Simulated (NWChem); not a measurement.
**B3LYP/def2-SVP run of C2H6S (dimethyl sulfide)**

Aim: the vertical ionisation energy of C2H6S (dimethyl sulfide) at B3LYP/def2-SVP, from 2 runs. 

Program for the calculation: NWChem 7.3.0.

**The experiment to reproduce.**

NIST CCCBDB quotes, for the gas: dipole moment 1.5 D.

The results are compared with them further down.

### 1 The structure to begin with

C2H6S: 9 atoms, total charge 0, spin state singlet. SMILES: `CSC`. The coordinates come from a PBE0-D4/def2-TZVP relaxation.

Bond lengths: C1–S2 1.795 Å, S2–C3 1.795 Å, C1–H4 1.092 Å, C1–H5 1.090 Å, C1–H6 1.092 Å, C3–H7 1.092 Å, C3–H8 1.090 Å, C3–H9 1.092 Å. Some angles: C1–S2–C3 99.4°, S2–C1–H4 111.2°, S2–C1–H5 107.2°, S2–C1–H6 111.2°, S2–C3–H7 111.2°, S2–C3–H8 107.2°, S2–C3–H9 111.2°, H4–C1–H5 108.7°, H4–C1–H6 109.7°, H5–C1–H6 108.7°.

### 2 The energy at B3LYP/def2-SVP

c2h6s.nw reads:

```
start c2h6s
title "C2H6S"
memory stack 880 mb heap 220 mb global 1100 mb

geometry units angstrom noautosym nocenter noautoz
  C    -0.474900    1.046900   -0.732500
  S     0.826500   -0.185400   -0.836000
  C     0.522600   -1.063400    0.700100
  H    -1.461300    0.579200   -0.706700
  H    -0.404700    1.666000   -1.627400
  H    -0.347400    1.684100    0.145100
  H    -0.474300   -1.508800    0.710500
  H     1.262800   -1.861300    0.767400
  H     0.639300   -0.403800    1.562500
end

basis spherical bse
  * library def2-SVP
end

dft
  xc b3lyp
  grid fine
  convergence energy 1e-08
  maxiter 100
  mulliken
  noprint "final vectors analysis"
end

task dft energy
```

Run with:

```
$ nwchem c2h6s.nw > c2h6s.out
```

The program printed:

```text
[...]
          Wavefunction type:  closed shell.
          No. of atoms     :     9
          No. of electrons :    34
[...]
          Charge           :     0
          Spin multiplicity:     1
[...]
          AO basis - number of functions:    76
[...]
              XC Information
              --------------
                         B3LYP Method XC Potential
                     Hartree-Fock (Exact) Exchange  0.200
                        Slater Exchange Functional  0.800 local
                    Becke 1988 Exchange Functional  0.720 non-local
              Lee-Yang-Parr Correlation Functional  0.810
                  VWN I RPA Correlation Functional  0.190 local
[...]
 d= 0,ls=0.0,diis     1   -477.8162012992 -5.89D+02  7.00D-03  2.45D-01     1.4
[...]
 d= 0,ls=0.0,diis     8   -477.8437194930 -1.22D-09  1.77D-07  1.42D-10     8.8
         Total DFT energy =     -477.843719493001
      One electron energy =     -877.152230440552
           Coulomb energy =      326.713507333743
    Exchange-Corr. energy =      -38.802070352546
 Nuclear repulsion energy =      111.397073966355
[...]
      Total Density - Mulliken Population Analysis
     ---------------------------------------------
    Atom       Charge   Shell Charges
 -----------   ------   -------------------------------------------------------
    1 C    6     6.08   1.99  0.92  0.16  2.11  0.88  0.03
    2 S   16    16.12   2.00  1.98  1.24  0.67  5.93  1.84  2.36  0.09
    3 C    6     6.08   1.99  0.92  0.16  2.11  0.88  0.03
    4 H    1     0.96   0.74  0.19  0.02
    5 H    1     0.95   0.74  0.19  0.02
    6 H    1     0.96   0.74  0.19  0.02
    7 H    1     0.96   0.74  0.19  0.02
    8 H    1     0.95   0.74  0.19  0.02
    9 H    1     0.96   0.74  0.19  0.02
[...]
```

Wall time 9.6 s (1 thread of AMD EPYC 7R43 (Zen 3), shared host); peak memory 0.11 GiB.

### 3 The doublet cation

c2h6s.xyz reads:

```xyz
9

C     -0.474900     1.046900    -0.732500
S      0.826500    -0.185400    -0.836000
C      0.522600    -1.063400     0.700100
H     -1.461300     0.579200    -0.706700
H     -0.404700     1.666000    -1.627400
H     -0.347400     1.684100     0.145100
H     -0.474300    -1.508800     0.710500
H      1.262800    -1.861300     0.767400
H      0.639300    -0.403800     1.562500
```

c2h6s.nw reads:

```
echo
start c2h6s
memory 2200 mb
charge 1
geometry units angstroms noautosym nocenter noautoz
   load c2h6s.xyz
end
basis "ao basis" spherical bse
   * library def2-SVP
end
dft
   xc b3lyp
   mult 2
   grid fine
   convergence energy 1e-08
   iterations 100
   mulliken
   print low
end
task dft energy
```

Run with:

```
$ nwchem c2h6s.nw > c2h6s.out
```

The program printed:

```text
[...]
 d= 0,ls=0.0,diis     1   -477.4664996720 -5.89D+02  6.68D-03  1.83D-01     1.9
[...]
 d= 0,ls=0.0,diis    10   -477.5276686158 -2.52D-09  7.10D-07  2.33D-09    16.6
[...]
         Total DFT energy =     -477.527668615753
      One electron energy =     -867.697351478113
           Coulomb energy =      317.244342135429
    Exchange-Corr. energy =      -38.471733239425
 Nuclear repulsion energy =      111.397073966355
[...]
      Total Density - Mulliken Population Analysis
     ---------------------------------------------
    Atom       Charge   Shell Charges
 -----------   ------   -------------------------------------------------------
    1 C    6     6.15   1.99  0.93  0.20  2.12  0.89  0.03
    2 S   16    15.59   2.00  1.99  1.36  0.56  5.92  1.78  1.88  0.11
    3 C    6     6.15   1.99  0.93  0.20  2.12  0.89  0.03
    4 H    1     0.85   0.71  0.12  0.02
    5 H    1     0.86   0.72  0.12  0.02
    6 H    1     0.85   0.71  0.12  0.02
    7 H    1     0.85   0.71  0.12  0.02
    8 H    1     0.86   0.72  0.12  0.02
    9 H    1     0.85   0.71  0.12  0.02
[...]
      <S2> =      0.7533 (Exact =     0.7500)
[...]
```

It took 17 s on 1 thread of AMD EPYC 7R43 (Zen 3), shared host; peak memory 0.11 GiB.

### 4 Results

Level: B3LYP/def2-SVP.

| quantity | value |
| --- | --- |
| singlet C2H6S: total energy | -477.84372 Eh |
| singlet C2H6S: dipole moment | 1.44 D |
| doublet cation: total energy | -477.52767 Eh |
| doublet cation: ⟨S²⟩ | 0.753 |
| vertical ionisation energy (to the doublet cation) | 8.600 eV |

What this shows: The vertical ionisation energy comes to 8.60 eV (830 kJ/mol). Mulliken charges (singlet C2H6S) run from -0.12 on S2 to +0.05 on H5. At B3LYP/def2-SVP: The measured dipole moment is 1.50 D (NIST CCCBDB); the computed value is 0.06 D (4 %) too low.
